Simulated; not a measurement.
# Antifluorite Mg₂Si

These are r²SCAN (PAW) values and carry that method's errors.

Run with plane-wave cutoff 560 eV, 10×10×10 k mesh, Fermi–Dirac smearing 0.01 eV, scalar-relativistic PAW data made under PBE.

Cell (relaxed at this level):

Space group Fm-3m (No. 225); a = b = c = 6.338 Å, α = β = γ = 90.00°

| atom | site | symmetry | x | y | z |
|---|---|---|---|---|---|
| Mg | 8c | -43m | 0.2500 | 0.2500 | 0.2500 |
| Si | 4a | m-3m | 0.0000 | 0.0000 | 0.0000 |
(The calculation used a cell of 3 atoms; values per cell refer to that cell.)

```
Property                                                  Value
-------------------------------------------  ------------------
bulk modulus B0                                        58.1 GPa
band gap                                     0.45 eV (indirect)
smallest direct gap on the k points sampled             2.48 eV
direct gap at Γ                                         2.50 eV
pressure derivative B′ of the bulk modulus                  4.0
```

Measured, for comparison: band gap 0.77 eV (temperature not stated, not corrected to a static lattice, indirect, Γ–X; as tabulated in Ryu et al. (2019), arXiv:1905.06140); bulk modulus 55 GPa (temperature not stated, not corrected to a static lattice, our sources range from 47.0 to 55.0; as tabulated in Råsander and Moram (2015), arXiv:1505.02379). Computed (rounded) less measured: band gap -0.32 eV, bulk modulus not scored (sources differ). A static lattice is as a rule a little smaller and stiffer than an uncorrected measurement, which narrows the difference in the bulk modulus and would widen misses of the other sign.

Computed values are for the static lattice.

It cost very roughly 60 core-seconds of CPU time.

The program is an electronic-structure code.
